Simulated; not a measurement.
# SiC (quintet): inputs that go wrong

2 inputs are run for SiC (quintet) as typed; the log has to tell whether the result can be used and what must change.

The runs use an electronic-structure code, Gaussian basis; the settings change from run to run.

13 further runs of the same task are left out: 8 that didn't finish, 5 set aside as unsound or not needed. Runs told in other sessions of the task aren't counted.

### 1 What is computed

The geometry is a PBE0/def2-TZVPD stationary point (not a proven minimum) of the parent state, kept for this charge and spin.

2 atoms, charge 0, spin multiplicity 5.

Atoms are counted from 1 here; the program's logs count them from 0.

Bond lengths: Si1–C2 1.818 Å.

As a file:

```xyz
2
CSi
Si    0.0000    0.0000    0.0000
C     0.0000    0.0000    1.8177
```

### 2 Attempt 1

File in.yaml:

```yaml
crystal:
  periodic: [false, false, false]
  atoms:
    - {symbol: Si, position_ang: [0.000000, 0.000000, 0.000000]}
    - {symbol: C, position_ang: [0.000000, 0.000000, 1.817700]}
basis:
  gaussian: {orbitals: 6-31G}
magnetization: {spin_polarized: false, initial_magnetization: 4}
hamiltonian: {pseudopotentials: {relativity: scalar}}
correlation: {method: mp2, frozen_orbitals: {Si: 9}}
output: {forces: true}
```

Started as:

```bash
dft run in.yaml --threads 1 --pin off --events-out ev --progress --plain --max-ram 2393MiB
```

What it wrote:

```text
Functional definition: HF
  name "HF"
  cite "Fock, Z. Phys. 61, 126 (1930) doi:10.1007/BF01340294"
  parent pbe
  exchange = exact_x
  correlation = 0
Error: "frozen_orbitals" has no count for C
```

Run time: 0.03 s. Hardware: 1 thread of Arm Neoverse V2, shared host.

**Diagnosis.** The run was refused. The frozen-orbital counts are incomplete or too large. Cure: leave frozen_orbitals out, or give each element a count that its core has.

### 3 Attempt 2

File in.yaml:

```yaml
crystal:
  periodic: [false, false, false]
  atoms:
    - {symbol: Si, position_ang: [0.000000, 0.000000, 0.000000]}
    - {symbol: C, position_ang: [0.000000, 0.000000, 1.817700]}
basis:
  gaussian: {orbitals: aug-cc-pVDZ}
magnetization: {spin_polarized: false, initial_magnetization: 4}
correlation: {method: fic_mrcisd_q, electrons: valence, active_space: {window: {electrons: 6, orbitals: 6}, states: [{multiplicity: 5, irrep: Sigma, weights: [1]}]}}
```

Launched as before.

What it wrote:

```text
Functional definition: HF
  name "HF"
  cite "Fock, Z. Phys. 61, 126 (1930) doi:10.1007/BF01340294"
  parent pbe
  exchange = exact_x
  correlation = 0
832 factors; integrals over basis functions are off by at most 1.7e-7 eV
mean field evaluation 1: about -8885.4666 eV, gradient 7.9e0 eV
mean field evaluation 2: about -8885.4670 eV, gradient 7.9e0 eV
mean field evaluation 4: about -8886.5176 eV, gradient 2.1e0 eV
mean field evaluation 8: about -8886.7967 eV, gradient 3.3e-1 eV
mean field evaluation 16: about -8882.0459 eV, gradient 8.1e0 eV
mean field evaluation 32: about -8877.1183 eV, gradient 1.7e1 eV
mean field evaluation 64: about -8883.1293 eV, gradient 7.6e0 eV
mean field -8886.79956174 eV, -326.5838602050 hartree, gradient 2.4e-6 eV, S^2 6.000000; 7 other end points of the search recorded, 0 dependent functions left out
reference -8886.79956174 eV, -326.5838602050 hartree; 12, 8 occupied and 38, 42 virtual orbitals, 832 factors
Error: the irrep Sigma is not accepted for these orbitals, which take A1, B1, B2, A2, or 1 to 4
```

Wall time 1.3 s (1 thread of Arm Neoverse V2, shared host).

**Diagnosis.** The run stopped with an error. The symmetry label isn't among those of the (sub)group in which the program labels its orbitals. To mend it, name an irrep that the log lists.

### 4 How the runs ended

| attempt | level | ended | cause | time |
| --- | --- | --- | --- | --- |
| 1 | MP2 on ROHF/6-31G | refused | the frozen-orbital counts are incomplete or too large | 0.03 s |
| 2 | MRCISD+Q(6,6)/aug-cc-pVDZ | stopped by an error | the symmetry label isn't among those of the (sub)group in which the program labels its orbitals | 1.3 s |

1 refused, 1 stopped by an error.
